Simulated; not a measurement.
**CHAl (singlet): one geometry, many settings at angle Al1–C2–H3 = 70.6°**

What do other methods and options give for CHAl (singlet) at this geometry, and how long do they take?

The runs use an electronic-structure code, Gaussian basis; the settings change from run to run.

14 further runs of the same task are left out: 2 for a mislabelled method, 8 that didn't finish, 4 set aside as unsound or not needed.

### Step 1. What is computed

The geometry derives from a PBE0/def2-TZVP stationary point (not a proven minimum). One angle is set to the value named; bond lengths are kept.

3 atoms, charge 0, spin multiplicity 1.

Atoms are counted from 1 here; the program's logs count them from 0.

Bond lengths: Al1–C2 1.850 Å, Al1–H3 1.811 Å, C2–H3 1.096 Å. Angles: C2–Al1–H3 34.8°, Al1–C2–H3 70.6°, Al1–H3–C2 74.6°.

### Step 2. MRCISD+Q(4,2)/6-31G

Input file in.yaml:

```yaml
crystal:
  periodic: [false, false, false]
  atoms:
    - {symbol: Al, position_ang: [0.000000, 0.335343, 0.489883]}
    - {symbol: C, position_ang: [0.000000, -0.775921, -0.989775]}
    - {symbol: H, position_ang: [0.000000, 0.269137, -1.319432]}
basis:
  gaussian: {orbitals: 6-31G}
correlation: {method: fic_mrcisd_q, electrons: outside_noble_gas, active_space: {window: {electrons: 4, orbitals: 2}}}
scf: {lower_state_search: light}
```

Started as:

```console
dft run in.yaml --threads 1 --pin off --events-out ev --progress --plain --max-ram 2393MiB
```

What it wrote, cut to the lines that bear on the results:

```text
Functional definition: HF
  name "HF"
  cite "Fock, Z. Phys. 61, 126 (1930) doi:10.1007/BF01340294"
  parent pbe
[...]
297 factors; integrals over basis functions are off by at most 2.8e-4 eV
[...]
mean field -7621.56281275 eV, -280.0872672876 hartree, gradient 9.7e-7 eV, S^2 0.000000; 10 other end points of the search recorded, 0 dependent functions left out; unrestricted orbitals would lower it
reference -7621.56085992 eV, -280.0871955225 hartree; 10, 10 occupied and 14, 14 virtual orbitals, 297 factors
state -7621.56281275 eV, -280.0872672876 hartree
contracted CI cycle   1: correlation 0.00000000 eV, 0.0000000000 hartree, residual 1.18e1 eV
contracted CI cycle   2: correlation -2.87918954 eV, -0.1058082642 hartree, residual 2.61e0 eV
contracted CI cycle   3: correlation -3.10797480 eV, -0.1142159674 hartree, residual 1.08e0 eV
contracted CI cycle   4: correlation -3.15021872 eV, -0.1157684027 hartree, residual 5.84e-1 eV
contracted CI cycle   5: correlation -3.16970056 eV, -0.1164843472 hartree, residual 4.43e-1 eV
contracted CI cycle   6: correlation -3.17953221 eV, -0.1168456537 hartree, residual 2.96e-1 eV
contracted CI cycle   7: correlation -3.18379286 eV, -0.1170022294 hartree, residual 1.78e-1 eV
contracted CI cycle   8: correlation -3.18516194 eV, -0.1170525423 hartree, residual 9.75e-2 eV
contracted CI cycle   9: correlation -3.18555239 eV, -0.1170668910 hartree, residual 4.93e-2 eV
contracted CI cycle  10: correlation -3.18566046 eV, -0.1170708624 hartree, residual 2.61e-2 eV
contracted CI cycle  11: correlation -3.18569491 eV, -0.1170721287 hartree, residual 1.71e-2 eV
contracted CI cycle  12: correlation -3.18571013 eV, -0.1170726881 hartree, residual 1.12e-2 eV
contracted CI cycle  13: correlation -3.18571698 eV, -0.1170729397 hartree, residual 7.27e-3 eV
contracted CI cycle  14: correlation -3.18571985 eV, -0.1170730451 hartree, residual 5.34e-3 eV
contracted CI cycle  15: correlation -3.18572184 eV, -0.1170731184 hartree, residual 5.33e-3 eV
contracted CI cycle  16: correlation -3.18572375 eV, -0.1170731886 hartree, residual 4.38e-3 eV
contracted CI cycle  17: correlation -3.18572460 eV, -0.1170732195 hartree, residual 2.20e-3 eV
contracted CI cycle  18: correlation -3.18572476 eV, -0.1170732256 hartree, residual 9.49e-4 eV
contracted CI cycle  19: correlation -3.18572479 eV, -0.1170732268 hartree, residual 4.30e-4 eV
contracted CI cycle  20: correlation -3.18572480 eV, -0.1170732271 hartree, residual 2.13e-4 eV
state -7621.56281275 eV, -280.0872672876 hartree; corrected -7625.21824790 eV, -280.2216020518 hartree
WARN: 2 active orbitals are nearly empty or full. The corrections depend on them more than the energy does, and are more stable in an active space without them
Total energy: -7625.21824790 eV, -280.2216020518 hartree
```

It took 0.87 s on 1 thread of Arm Neoverse V1, shared host.

From the report: 1 determinant; active occupations 2.00, 2.00. The report marks this result as in doubt.

### Step 3. BCCD on RHF/aug-cc-pVDZ

Input file in.yaml:

```yaml
crystal:
  periodic: [false, false, false]
  atoms:
    - {symbol: Al, position_ang: [0.000000, 0.335343, 0.489883]}
    - {symbol: C, position_ang: [0.000000, -0.775921, -0.989775]}
    - {symbol: H, position_ang: [0.000000, 0.269137, -1.319432]}
basis:
  gaussian: {orbitals: aug-cc-pVDZ}
magnetization: {spin_polarized: false}
correlation: {method: bccd, electrons: valence}
scf: {omitted_lower_state_checks: [cluster_reference]}
output: {forces: true}
```

The command is unchanged.

What it wrote, cut to the lines that bear on the results:

```text
Functional definition: HF
  name "HF"
  cite "Fock, Z. Phys. 61, 126 (1930) doi:10.1007/BF01340294"
  parent pbe
[...]
598 factors; integrals over basis functions are off by at most 5.2e-4 eV
[...]
mean field -7623.38888886 eV, -280.1543743470 hartree, gradient 5.0e-6 eV, S^2 0.000000; 10 other end points of the search recorded, 0 dependent functions left out; unrestricted orbitals would lower it
6 core orbitals not correlated: weight in the atoms' cores, before any rotation towards them, 1.000 or more for the frozen orbitals, at most 0.000 for the correlated occupied ones
reference -7623.38888886 eV, -280.1543743470 hartree; 4, 4 occupied and 49, 49 virtual orbitals, 598 factors
second order -4.23638351 eV of doubles, -0.00000000 eV of singles
cycle   1  -4.89997398 eV  change   -6.6e-1 eV  update   9.4e-2
[...]
cycle  26  -5.74781888 eV  change    8.6e-8 eV  update   1.2e-7
WARN: in the space of 8 natural orbitals, full CI finds another state of this spin 0.757 eV below this run's state, or below the method's energy where it doesn't find this run's state
WARN: the results are in doubt because among natural orbitals full CI differs from the method by +0.582 eV
[...]
Total energy: -7629.13670774 eV, -280.3656027950 hartree
Atom 0 at     0.000000     0.335343     0.489883 Å, force     0.000001    -0.347047     0.845832 eV/Å
Atom 1 at     0.000000    -0.775921    -0.989775 Å, force    -0.000001    -1.416286     1.101187 eV/Å
Atom 2 at     0.000000     0.269137    -1.319432 Å, force     0.000001     1.763333    -1.947020 eV/Å
Dipole moment:     0.004400     0.555564     0.475682 e Å
In doubt: among natural orbitals full CI differs from the method by +0.582 eV
Checks for a lower state left out: cluster_reference
```

Run time: 9 s. Hardware: 1 thread of Arm Neoverse V1, shared host.

From the report: correlation -5.7478 eV; largest double amplitude 0.17. Mind the lines of doubt at the end of the log.

### Step 4. MRCISD+Q(10,7)/6-31G

Input file in.yaml:

```yaml
crystal:
  periodic: [false, false, false]
  atoms:
    - {symbol: Al, position_ang: [0.000000, 0.335343, 0.489883]}
    - {symbol: C, position_ang: [0.000000, -0.775921, -0.989775]}
    - {symbol: H, position_ang: [0.000000, 0.269137, -1.319432]}
basis:
  gaussian: {orbitals: 6-31G}
correlation: {method: fic_mrcisd_q, electrons: all, active_space: {window: {electrons: 10, orbitals: 7}}}
```

Same command.

What it wrote, cut to the lines that bear on the results:

```text
Functional definition: HF
  name "HF"
  cite "Fock, Z. Phys. 61, 126 (1930) doi:10.1007/BF01340294"
  parent pbe
[...]
297 factors; integrals over basis functions are off by at most 2.8e-4 eV
[...]
mean field -7621.56281275 eV, -280.0872672876 hartree, gradient 9.7e-7 eV, S^2 0.000000; 10 other end points of the search recorded, 0 dependent functions left out; unrestricted orbitals would lower it
reference -7621.56085992 eV, -280.0871955225 hartree; 10, 10 occupied and 14, 14 virtual orbitals, 297 factors
state -7623.71175769 eV, -280.1662395578 hartree
contracted CI cycle   1: correlation 0.00000000 eV, 0.0000000000 hartree, residual 1.23e1 eV
contracted CI cycle   2: correlation -2.34894403 eV, -0.0863221010 hartree, residual 3.57e0 eV
contracted CI cycle   3: correlation -2.53004067 eV, -0.0929772795 hartree, residual 1.09e0 eV
contracted CI cycle   4: correlation -2.55175180 eV, -0.0937751492 hartree, residual 4.29e-1 eV
[...]
contracted CI cycle  10: correlation -2.65711450 eV, -0.0976471569 hartree, residual 9.94e-2 eV
contracted CI cycle  11: correlation -2.65739134 eV, -0.0976573303 hartree, residual 5.96e-2 eV
contracted CI cycle  12: correlation -2.65749153 eV, -0.0976610123 hartree, residual 3.50e-2 eV
contracted CI cycle  13: correlation -2.65752059 eV, -0.0976620804 hartree, residual 1.68e-2 eV
contracted CI cycle  14: correlation -2.65752630 eV, -0.0976622901 hartree, residual 7.02e-3 eV
contracted CI cycle  15: correlation -2.65752732 eV, -0.0976623278 hartree, residual 3.05e-3 eV
contracted CI cycle  16: correlation -2.65752750 eV, -0.0976623344 hartree, residual 1.28e-3 eV
state -7622.23623045 eV, -280.1120149316 hartree; corrected -7625.11940655 eV, -280.2179696992 hartree
state -7623.71175769 eV, -280.1662395578 hartree; corrected -7626.44769245 eV, -280.2667833057 hartree
WARN: 1 active orbitals are nearly empty or full. The corrections depend on them more than the energy does, and are more stable in an active space without them
Total energy: -7626.44769245 eV, -280.2667833057 hartree
```

Wall time 4.9 s (1 thread of Arm Neoverse V1, shared host).

From the report: 225 determinants; active occupations 2.00, 2.00, 2.00, 1.81, 1.75, 0.27, 0.18. The report marks this result as in doubt.

### Step 5. BCCD(T)/cc-pVDZ

Input file in.yaml:

```yaml
crystal:
  periodic: [false, false, false]
  atoms:
    - {symbol: Al, position_ang: [0.000000, 0.335343, 0.489883]}
    - {symbol: C, position_ang: [0.000000, -0.775921, -0.989775]}
    - {symbol: H, position_ang: [0.000000, 0.269137, -1.319432]}
basis:
  gaussian: {orbitals: cc-pVDZ}
magnetization: {spin_polarized: false}
hamiltonian: {xc: {name: B3LYP}}
correlation: {method: bccd_t, electrons: outside_noble_gas, diis_vectors: 1}
scf: {omitted_lower_state_checks: [cluster_reference]}
```

The command is unchanged.

What it wrote, cut to the lines that bear on the results:

```text
Functional definition: B3LYP
  name "B3LYP"
  cite "Stephens, Devlin, Chabalowski & Frisch, J. Phys. Chem. 98, 11623 (1994) doi:10.1021/j100096a001"
  cite "Becke, Phys. Rev. A 38, 3098 (1988) doi:10.1103/PhysRevA.38.3098"
  cite "Lee, Yang & Parr, Phys. Rev. B 37, 785 (1988) doi:10.1103/PhysRevB.37.785"
  cite "Vosko, Wilk & Nusair, Can. J. Phys. 58, 1200 (1980) doi:10.1139/p80-159"
[...]
359 factors; integrals over basis functions are off by at most 1.0e-3 eV
[...]
mean field -7644.81332759 eV, -280.9417079485 hartree, gradient 2.5e-6 eV, S^2 0.000000; 7 other end points of the search recorded, 0 dependent functions left out; unrestricted orbitals would lower it
6 core orbitals not correlated: weight in the atoms' cores, before any rotation towards them, 1.000 or more for the frozen orbitals, at most 0.000 for the correlated occupied ones
reference -7622.48827407 eV, -280.1212773639 hartree; 4, 4 occupied and 27, 27 virtual orbitals, 359 factors
second order -6.13639469 eV of doubles, -0.24841127 eV of singles
cycle   1  -5.77868120 eV  change    6.0e-1 eV  update   1.7e-1
[...]
cycle  47  -6.35756587 eV  change    2.9e-7 eV  update   3.5e-6
perturbative correction -0.52526462 eV, -0.0193031188 hartree
WARN: the results are in doubt because among natural orbitals full CI differs from the method by -0.083 eV
Total energy: -7629.37110456 eV, -280.3742167193 hartree
In doubt: among natural orbitals full CI differs from the method by -0.083 eV
Checks for a lower state left out: cluster_reference
```

Wall time 2.7 s (1 thread of Arm Neoverse V1, shared host).

From the report: correlation -6.8828 eV; largest double amplitude 0.19. The program marks this result as in doubt; its last lines say why.

(Continued in part 2 of 2.)
